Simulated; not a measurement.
# BSiH2 (doublet): from Hartree-Fock to the top rungs at distance Si1–H4 = 5.184 Å, cc-pVDZ

How much of the correlation energy of BSiH2 (doublet) does each wave-function method recover here?

Method: cc-pVDZ, core rule «outside noble gas», up to 6 orbitals frozen; program: unnamed code, Gaussian basis.

To be run: UHF; CCSD(T) on ROHF; CCSD(T) on UHF; BCCD(T) on ROHF; CISD; CCSDT(Q) on ROHF; CCSDT(Q) on UHF; CASSCF and MRCISD+Q, 3 electrons in 3 orbitals; CASSCF and NEVPT2, 3 electrons in 3 orbitals; CASSCF and MRCISD+Q, 9 electrons in 10 orbitals; CASSCF and NEVPT2, 9 electrons in 10 orbitals.

19 further runs of the same task are left out: 1 for a mislabelled method, 11 that didn't finish, 7 set aside as unsound or not needed.

## 1. The system

The geometry derives from a PBE0/def2-TZVP stationary point (not a proven minimum). One bond is set to the value named and the two fragments are kept rigid.

4 atoms, charge 0, spin multiplicity 2.

Atoms are counted from 1 here; the program's logs count them from 0.

Bond lengths: Si1–B2 1.954 Å, Si1–H3 1.501 Å. Angles: B2–Si1–H3 102.8°.

In the tables R marks a restricted open-shell determinant and U an unrestricted one; 'pair' is the active space of 3 electrons in 3 orbitals; 'valence' is the active space of 9 electrons in 10 orbitals; energies count from the table's Hartree-Fock row.

## 2. UHF

Contents of in.yaml:

```yaml
crystal:
  periodic: [false, false, false]
  atoms:
    - {symbol: Si, position_ang: [-0.133054, -0.072966, 0.469776]}
    - {symbol: B, position_ang: [0.040420, -0.072967, -1.476368]}
    - {symbol: H, position_ang: [0.661721, -1.279804, 0.875194]}
    - {symbol: H, position_ang: [2.612173, 4.095563, 1.870119]}
basis:
  gaussian: {orbitals: cc-pVDZ}
magnetization: {spin_polarized: true, initial_magnetization: 1}
hamiltonian: {xc: hf}
output: {orbitals: {seedname: orbitals}}
```

On the command line:

```console
$ dft run in.yaml --threads 1 --pin off --events-out ev --progress --plain --max-ram 2393MiB
```

The log of the run (excerpt; [...] marks lines left out):

```text
Functional definition: HF
  name "HF"
  cite "Fock, Z. Phys. 61, 126 (1930) doi:10.1007/BF01340294"
  parent pbe
[...]
404 factors; integrals over basis functions are off by at most 1.0e-3 eV
[...]
mean field -8558.70946212 eV, -314.5267714314 hartree, gradient 6.2e-6 eV, S^2 1.758490; 7 other end points of the search recorded, 0 dependent functions left out
reference -8558.70946212 eV, -314.5267714314 hartree; 11, 10 occupied and 31, 32 virtual orbitals, 404 factors
Total energy: -8558.70946212 eV, -314.5267714314 hartree
```

It took 1.8 s on 1 thread of Arm Neoverse V1, shared host.

From the report: ⟨S²⟩ of the determinant 1.758 (pure doublet: 0.75). The determinant is far from a pure spin state, so its energy mixes those of several spin states (harmless only where they are near-degenerate, as at dissociation).

## 3. CCSD(T) on ROHF

Changes to in.yaml since step 2:

```diff
@@ -9,4 +9,3 @@
   gaussian: {orbitals: cc-pVDZ}
-magnetization: {spin_polarized: true, initial_magnetization: 1}
-hamiltonian: {xc: hf}
-output: {orbitals: {seedname: orbitals}}
+magnetization: {spin_polarized: false, initial_magnetization: 1}
+correlation: {method: ccsd_t, electrons: outside_noble_gas}
```

Launched as before.

The log of the run (excerpt; [...] marks lines left out):

```text
Functional definition: HF
  name "HF"
  cite "Fock, Z. Phys. 61, 126 (1930) doi:10.1007/BF01340294"
  parent pbe
[...]
404 factors; integrals over basis functions are off by at most 1.0e-3 eV
[...]
mean field -8557.23443277 eV, -314.4725651026 hartree, gradient 6.4e-8 eV, S^2 0.750000; 13 other end points of the search recorded, 0 dependent functions left out
[...]
determinant -8557.23443277 eV, -314.4725651026 hartree, with singles and doubles -8562.03825594 eV, -314.6491023480 hartree
determinant -8557.23443222 eV, -314.4725650822 hartree, with singles and doubles -8562.03821030 eV, -314.6491006705 hartree
determinant -8557.23437502 eV, -314.4725629800 hartree, with singles and doubles -8562.03172536 eV, -314.6488623535 hartree
determinant -8556.60879100 eV, -314.4495731913 hartree, with singles and doubles -8562.41474793 eV, -314.6629381731 hartree
determinant -8557.23443277 eV, -314.4725651026 hartree, with singles and doubles -8562.04551964 eV, -314.6493692838 hartree
determinant -8557.23443222 eV, -314.4725650822 hartree, with singles and doubles -8562.04550472 eV, -314.6493687355 hartree
determinant -8557.23437502 eV, -314.4725629800 hartree, with singles and doubles -8562.04431173 eV, -314.6493248941 hartree
determinant -8556.60879100 eV, -314.4495731913 hartree, with singles and doubles -8562.41687860 eV, -314.6630164739 hartree
[...]
unrestricted determinant -8558.70946212 eV, -314.5267714314 hartree, S^2 1.7585
6 core orbitals not correlated: weight in the atoms' cores, before any rotation towards them, 1.000 or more for the frozen orbitals, at most 0.000 for the correlated occupied ones
reference -8556.60879100 eV, -314.4495731913 hartree; 5, 4 occupied and 31, 32 virtual orbitals, 404 factors
second order -4.77571054 eV of doubles, -0.00000741 eV of singles
cycle   1  -5.80809081 eV  change   -3.2e-6 eV  update   6.3e-6
perturbative correction -0.43467515 eV, -0.0159740171 hartree
Total energy: -8562.85155696 eV, -314.6789906090 hartree
```

It took 7.5 s on 1 thread of Arm Neoverse V1, shared host.

From the report: correlation -6.2428 eV; T1 0.049; largest double amplitude 0.19.

## 4. CCSD(T) on UHF

Changes to in.yaml since step 3:

```diff
@@ -9,3 +9,3 @@
   gaussian: {orbitals: cc-pVDZ}
-magnetization: {spin_polarized: false, initial_magnetization: 1}
+magnetization: {spin_polarized: true, initial_magnetization: 1}
 correlation: {method: ccsd_t, electrons: outside_noble_gas}
```

Launched as before.

The log of the run (excerpt; [...] marks lines left out):

```text
Functional definition: HF
  name "HF"
  cite "Fock, Z. Phys. 61, 126 (1930) doi:10.1007/BF01340294"
  parent pbe
[...]
404 factors; integrals over basis functions are off by at most 1.0e-3 eV
[...]
mean field -8558.70946212 eV, -314.5267714314 hartree, gradient 6.2e-6 eV, S^2 1.758490; 36 other end points of the search recorded, 0 dependent functions left out
determinant -8558.70946212 eV, -314.5267714314 hartree, with singles and doubles -8563.14721308 eV, -314.6898557712 hartree
determinant -8558.58962506 eV, -314.5223675007 hartree, with singles and doubles -8562.82462143 eV, -314.6780007466 hartree
determinant -8558.58907680 eV, -314.5223473523 hartree, with singles and doubles -8562.82417951 eV, -314.6779845061 hartree
determinant -8558.43655196 eV, -314.5167421678 hartree, with singles and doubles -8562.87999167 eV, -314.6800355652 hartree
[...]
determinant -8558.58907680 eV, -314.5223473523 hartree, with singles and doubles -8562.84130656 eV, -314.6786139137 hartree
determinant -8558.43655196 eV, -314.5167421678 hartree, with singles and doubles -8562.89283803 eV, -314.6805076605 hartree
determinant -8558.43622225 eV, -314.5167300511 hartree, with singles and doubles -8562.89250871 eV, -314.6804955581 hartree
determinant -8558.20722291 eV, -314.5083144806 hartree, with singles and doubles -8562.75806846 eV, -314.6755549700 hartree
6 core orbitals not correlated: weight in the atoms' cores, before any rotation towards them, 1.000 or more for the frozen orbitals, at most 0.000 for the correlated occupied ones
reference -8558.70946212 eV, -314.5267714314 hartree; 5, 4 occupied and 31, 32 virtual orbitals, 404 factors
second order -3.38686394 eV of doubles, -0.00000000 eV of singles
cycle   1  -4.44363080 eV  change   -7.3e-7 eV  update   4.7e-6
perturbative correction -0.22296091 eV, -0.0081936623 hartree
Total energy: -8563.37605383 eV, -314.6982655134 hartree
```

Run time: 15 s. Hardware: 1 thread of Arm Neoverse V1, shared host.

From the report: ⟨S²⟩ of the determinant 1.758 (pure doublet: 0.75); correlation -4.6666 eV; T1 0.057; largest double amplitude 0.11. The determinant is far from a pure spin state, so its energy mixes those of several spin states (harmless only where they are near-degenerate, as at dissociation).

## 5. BCCD(T) on ROHF

Changes to in.yaml since step 4:

```diff
@@ -9,3 +9,3 @@
   gaussian: {orbitals: cc-pVDZ}
-magnetization: {spin_polarized: true, initial_magnetization: 1}
-correlation: {method: ccsd_t, electrons: outside_noble_gas}
+magnetization: {spin_polarized: false, initial_magnetization: 1}
+correlation: {method: bccd_t, electrons: outside_noble_gas}
```

Launched as before.

The log of the run (excerpt; [...] marks lines left out):

```text
Functional definition: HF
  name "HF"
  cite "Fock, Z. Phys. 61, 126 (1930) doi:10.1007/BF01340294"
  parent pbe
[...]
404 factors; integrals over basis functions are off by at most 1.0e-3 eV
[...]
mean field -8557.23443277 eV, -314.4725651026 hartree, gradient 6.4e-8 eV, S^2 0.750000; 13 other end points of the search recorded, 0 dependent functions left out
[...]
determinant -8557.23443277 eV, -314.4725651026 hartree, with singles and doubles -8562.03825594 eV, -314.6491023480 hartree
determinant -8557.23443222 eV, -314.4725650822 hartree, with singles and doubles -8562.03821030 eV, -314.6491006705 hartree
determinant -8557.23437502 eV, -314.4725629800 hartree, with singles and doubles -8562.03172536 eV, -314.6488623535 hartree
determinant -8556.60879100 eV, -314.4495731913 hartree, with singles and doubles -8562.41474793 eV, -314.6629381731 hartree
[...]
determinant -8557.23443222 eV, -314.4725650822 hartree, with singles and doubles -8562.04550472 eV, -314.6493687355 hartree
determinant -8557.23437502 eV, -314.4725629800 hartree, with singles and doubles -8562.04431173 eV, -314.6493248941 hartree
determinant -8556.60879100 eV, -314.4495731913 hartree, with singles and doubles -8562.41687860 eV, -314.6630164739 hartree
[...]
unrestricted determinant -8558.70946212 eV, -314.5267714314 hartree, S^2 1.7585
6 core orbitals not correlated: weight in the atoms' cores, before any rotation towards them, 1.000 or more for the frozen orbitals, at most 0.000 for the correlated occupied ones
reference -8556.60879100 eV, -314.4495731913 hartree; 5, 4 occupied and 31, 32 virtual orbitals, 404 factors
second order -4.77571054 eV of doubles, -0.00000741 eV of singles
cycle   1  -5.72314447 eV  change    8.5e-2 eV  update   3.4e-2
[...]
cycle  24  -5.74842183 eV  change    3.8e-6 eV  update   1.0e-5
perturbative correction -0.48709314 eV, -0.0179003428 hartree
Total energy: -8562.84430597 eV, -314.6787241401 hartree
```

Run time: 8.5 s. Hardware: 1 thread of Arm Neoverse V1, shared host.

From the report: correlation -6.2355 eV; largest double amplitude 0.20.

## 6. CISD

Changes to in.yaml since step 5:

```diff
@@ -10,2 +10,2 @@
 magnetization: {spin_polarized: false, initial_magnetization: 1}
-correlation: {method: bccd_t, electrons: outside_noble_gas}
+correlation: {active_space: {ras: {orbitals: [4, 1, 31], electrons: 9, max_holes: 2, max_particles: 2}, fixed_orbitals: true}}
```

Launched as before.

The log of the run (excerpt; [...] marks lines left out):

```text
Functional definition: HF
  name "HF"
  cite "Fock, Z. Phys. 61, 126 (1930) doi:10.1007/BF01340294"
  parent pbe
[...]
404 factors; integrals over basis functions are off by at most 1.0e-3 eV
[...]
mean field -8557.23443277 eV, -314.4725651026 hartree, gradient 6.4e-8 eV, S^2 0.750000; 10 other end points of the search recorded, 0 dependent functions left out
reference -8557.23443277 eV, -314.4725651026 hartree; 11, 10 occupied and 31, 32 virtual orbitals, 404 factors
state -8561.61108097 eV, -314.6334039571 hartree
Total energy: -8561.61108097 eV, -314.6334039571 hartree
```

Wall time 2.6 s (1 thread of Arm Neoverse V1, shared host).

From the report: 40,956 determinants.

## 7. CCSDT(Q) on ROHF

Changes to in.yaml since step 6:

```diff
@@ -10,2 +10,2 @@
 magnetization: {spin_polarized: false, initial_magnetization: 1}
-correlation: {active_space: {ras: {orbitals: [4, 1, 31], electrons: 9, max_holes: 2, max_particles: 2}, fixed_orbitals: true}}
+correlation: {method: ccsdt_q, electrons: outside_noble_gas}
```

Same command.

The log of the run (excerpt; [...] marks lines left out):

```text
Functional definition: HF
  name "HF"
  cite "Fock, Z. Phys. 61, 126 (1930) doi:10.1007/BF01340294"
  parent pbe
[...]
754 factors; integrals over basis functions are off by at most 1.6e-7 eV
[...]
mean field -8557.23444864 eV, -314.4725656857 hartree, gradient 9.1e-8 eV, S^2 0.750000; 9 other end points of the search recorded, 0 dependent functions left out
[...]
determinant -8557.23444864 eV, -314.4725656857 hartree, with singles and doubles -8562.03828095 eV, -314.6491032669 hartree
determinant -8557.23444828 eV, -314.4725656726 hartree, with singles and doubles -8562.03824179 eV, -314.6491018277 hartree
determinant -8557.23439094 eV, -314.4725635653 hartree, with singles and doubles -8562.03175010 eV, -314.6488632626 hartree
determinant -8556.60881059 eV, -314.4495739114 hartree, with singles and doubles -8562.41477263 eV, -314.6629390811 hartree
[...]
determinant -8557.23444828 eV, -314.4725656726 hartree, with singles and doubles -8562.04553279 eV, -314.6493697672 hartree
determinant -8557.23439094 eV, -314.4725635653 hartree, with singles and doubles -8562.04434305 eV, -314.6493260451 hartree
determinant -8556.60881059 eV, -314.4495739114 hartree, with singles and doubles -8562.41690304 eV, -314.6630173719 hartree
unrestricted determinant -8558.70948724 eV, -314.5267723545 hartree, S^2 1.7585
6 core orbitals not correlated: weight in the atoms' cores, before any rotation towards them, 1.000 or more for the frozen orbitals, at most 0.000 for the correlated occupied ones
reference -8556.60881059 eV, -314.4495739114 hartree; 5, 4 occupied and 31, 32 virtual orbitals, 754 factors
second order -4.77574009 eV of doubles, -0.00000741 eV of singles
cycle   1  -5.22389882 eV  change   -4.5e-1 eV  update   1.5e-1
[...]
cycle  39  -6.27613630 eV  change   -2.2e-8 eV  update   7.1e-7
perturbative correction -0.05023744 eV, -0.0018461918 hartree
Total energy: -8562.93518432 eV, -314.6820638579 hartree
```

It took 97 s on 1 thread of Arm Neoverse V1, shared host; peak memory 0.44 GiB.

From the report: correlation -6.3264 eV; T1 0.053; largest double amplitude 0.23.

(Part 1 of 2 ends here.)
